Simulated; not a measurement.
According to plane-wave PAW PBE, CuI in the zinc blende structure (F-43m) relaxes to a = 6.079 Å. I has 4 nearest neighbours from 2.63 Å (tetrahedral); Cu has 4 nearest neighbours from 2.63 Å (tetrahedral). Against the elements it lies at -0.14 eV/atom, with no fitted shifts.

It is gapped at this level: 1.10 eV (direct). The valence maximum lies at Γ and the conduction minimum at Γ. The electron mass is 0.15 mₑ (isotropic).

An equation-of-state fit gives a bulk modulus of 39.0 GPa.

Measured, for comparison: gap (eV) 3.12 [temperature not stated; as given in arXiv:2211.14644] against 1.10 (no spin–orbit coupling); a (Å) 6.053 [temperature not stated; as given in arXiv:2305.18931] against 6.079; B₀ (GPa) 36.6 [temperature not stated; as given in Abhijith M. Gopakumar, M. K. Gupta, R. Mittal et al., Physical Chemistry Chemical Physics (2017), arXiv:1612.07068] against 39.0. The calculation is for a static lattice.

Symmetry was held in the PBE relaxation. No spin polarisation was allowed. The references are the lowest solids computed at this level, not always the standard phases. Scalar-relativistic: spin–orbit coupling is off unless named, which matters more the heavier the elements.

Potentials: the later of the program's two PAW sets.
